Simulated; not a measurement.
**BH3F (doublet): inputs that go wrong at distance B1–H4 along a hydrogen transfer = 1.533 Å**

2 inputs are run for BH3F (doublet) as typed; the log has to tell whether the result can be used and what must change.

Computed with an electronic-structure code, Gaussian basis. Level: the settings change from run to run.

16 further runs of the same task are left out: 9 for a known fault of the program, 1 for a mislabelled method, 5 that didn't finish, 1 set aside as unsound or not needed.

## 1. What is computed

The geometry derives from fragments relaxed apart (PBE0/def2-TZVP) and kept rigid, so it is no stationary point. A hydrogen atom is moved between rigid fragments.

5 atoms, charge 0, spin multiplicity 2.

Atoms are counted from 1 here; the program's logs count them from 0.

Bond lengths: B1–H2 1.193 Å, B1–H3 1.193 Å, H4–F5 1.154 Å. Angles: H2–B1–H3 120.0°.

## 2. Input 1

File in.yaml:

```yaml
crystal:
  periodic: [false, false, false]
  atoms:
    - {symbol: B, position_ang: [-0.828310, 0.000000, 0.000000]}
    - {symbol: H, position_ang: [-1.144101, 0.546966, 0.000000]}
    - {symbol: H, position_ang: [-1.144101, -0.546966, 0.000000]}
    - {symbol: H, position_ang: [-0.017047, 0.000000, 0.000000]}
    - {symbol: F, position_ang: [0.593650, 0.000000, 0.000000]}
basis:
  gaussian: {orbitals: cc-pVDZ}
magnetization: {spin_polarized: true, initial_magnetization: 1}
correlation: {method: bccd, electrons: outside_noble_gas, diis_vectors: 2}
```

Command:

```console
dft run in.yaml --threads 1 --pin off --events-out ev --progress --plain --max-ram 2393MiB
```

The log of the run:

```text
Functional definition: HF
  name "HF"
  cite "Fock, Z. Phys. 61, 126 (1930) doi:10.1007/BF01340294"
  parent pbe
  exchange = exact_x
  correlation = 0
386 factors; integrals over basis functions are off by at most 5.2e-4 eV
mean field evaluation 1: about -3379.0351 eV, gradient 1.6e1 eV
mean field evaluation 2: about -3379.1602 eV, gradient 1.6e1 eV
mean field evaluation 4: about -3380.4796 eV, gradient 1.0e0 eV
mean field evaluation 8: about -3380.4900 eV, gradient 2.6e-4 eV
mean field evaluation 16: about -3380.3730 eV, gradient 1.0e0 eV
mean field evaluation 32: about -3377.0204 eV, gradient 1.8e-3 eV
mean field -3380.48996086 eV, -124.2307146833 hartree, gradient 1.5e-6 eV, S^2 0.757167; 1 other end points of the search recorded, 0 dependent functions left out
determinant -3380.48996086 eV, -124.2307146833 hartree, with singles and doubles -3388.45380648 eV, -124.5233806118 hartree
determinant -3377.02040124 eV, -124.1032107190 hartree, with singles and doubles -3385.31094568 eV, -124.4078826075 hartree
2 core orbitals not correlated: weight in the atoms' cores, before any rotation towards them, 1.000 or more for the frozen orbitals, at most 0.000 for the correlated occupied ones
reference -3380.48996086 eV, -124.2307146833 hartree; 7, 6 occupied and 34, 35 virtual orbitals, 386 factors
second order -7.37971981 eV of doubles, -0.00000000 eV of singles
cycle   1  -7.95576177 eV  change    8.1e-3 eV  update   3.7e-3
cycle   2  -7.95499374 eV  change    7.7e-4 eV  update   9.2e-4
cycle   3  -7.95504801 eV  change   -5.4e-5 eV  update   2.4e-4
cycle   4  -7.95491533 eV  change    1.3e-4 eV  update   8.6e-5
cycle   5  -7.95496954 eV  change   -5.4e-5 eV  update   3.2e-5
cycle   6  -7.95496956 eV  change   -1.8e-8 eV  update   1.2e-5
cycle   7  -7.95497762 eV  change   -8.1e-6 eV  update   4.2e-6
Total energy: -3388.44493848 eV, -124.5230547188 hartree
```

It took 0.78 s on 1 thread of AMD EPYC 9R45, shared host.

Diagnosis: The run converged, which proves nothing about the input. The coordinates are scaled by the bohr-ångström factor. The shortest distance is 0.61 Å, against 1.15 Å in the geometry of step 1. Its energy belongs to another geometry. Fix: restore the coordinates in ångström.

## 3. Input 2

File in.yaml:

```yaml
crystal:
  periodic: [false, false, false]
  atoms:
    - {symbol: B, position_ang: [-1.861945, 1.083571, 0.300000]}
    - {symbol: H, position_ang: [-2.161945, 1.033571, 0.000000]}
    - {symbol: H, position_ang: [-2.161945, -1.033571, 0.000000]}
    - {symbol: H, position_ang: [-0.032212, 0.000000, 0.000000]}
    - {symbol: F, position_ang: [1.121788, 0.000000, 0.000000]}
basis:
  gaussian: {orbitals: 6-31G}
magnetization: {spin_polarized: false, initial_magnetization: 1}
correlation: {method: ccsd, electrons: all}
output: {forces: true}
```

Launched as before.

The log of the run, cut to the lines that bear on the results:

```text
Functional definition: HF
  name "HF"
  cite "Fock, Z. Phys. 61, 126 (1930) doi:10.1007/BF01340294"
  parent pbe
[...]
298 factors; integrals over basis functions are off by at most 3.6e-4 eV
[...]
mean field -3374.81689581 eV, -124.0222333878 hartree, gradient 4.0e-6 eV, S^2 0.750000; 5 other end points of the search recorded, 0 dependent functions left out
[...]
determinant -3374.81689581 eV, -124.0222333878 hartree, with singles and doubles -3380.36047573 eV, -124.2259561924 hartree
determinant -3374.47008751 eV, -124.0094884179 hartree, with singles and doubles -3380.71285091 eV, -124.2389057416 hartree
determinant -3374.23066173 eV, -124.0006896829 hartree, with singles and doubles -3380.65325021 eV, -124.2367154563 hartree
determinant -3371.58343247 eV, -123.9034058021 hartree, with singles and doubles -3379.49637101 eV, -124.1942009296 hartree
[...]
unrestricted determinant -3375.48418111 eV, -124.0467556705 hartree, S^2 1.5410
reference -3374.47008751 eV, -124.0094884179 hartree; 9, 8 occupied and 15, 16 virtual orbitals, 298 factors
second order -5.23322042 eV of doubles, -0.01839843 eV of singles
cycle   1  -6.25091725 eV  change   -4.2e-6 eV  update   5.6e-6
[...]
cycle   6  -6.25092483 eV  change    8.5e-7 eV  update   8.5e-7
[...]
Total energy: -3380.72101234 eV, -124.2392056685 hartree
Atom 0 at    -1.861945     1.083571     0.300000 Å, force   166.459494    23.143372   166.003131 eV/Å
Atom 1 at    -2.161945     1.033571     0.000000 Å, force  -167.299123   -24.474104  -166.716745 eV/Å
Atom 2 at    -2.161945    -1.033571     0.000000 Å, force     0.792922     1.521640     0.599452 eV/Å
Atom 3 at    -0.032212     0.000000     0.000000 Å, force     4.970280    -0.276858     0.206212 eV/Å
Atom 4 at     1.121788     0.000000     0.000000 Å, force    -4.923574     0.085950    -0.092050 eV/Å
Dipole moment:    -0.695444     0.229666    -0.024167 e Å
```

It took 1.5 s on 1 thread of AMD EPYC 9R45, shared host.

Diagnosis: The run converged, which proves nothing about the input. One atom lies on top of another. The shortest distance is 0.43 Å, against 1.15 Å in the geometry of step 1. Its energy belongs to another geometry. Cure: restore its position.

## 4. How the runs ended

```csv
input,level,ended,cause,time
1,BCCD on UHF/cc-pVDZ,converged,the coordinates are scaled by the bohr-ångström factor,0.78 s
2,CCSD on ROHF/6-31G,converged,one atom lies on top of another,1.5 s
```

2 converged. The input that converges on a wrong geometry or spin is the dangerous one: no error points at it, so geometry and ⟨S²⟩ have to be checked.
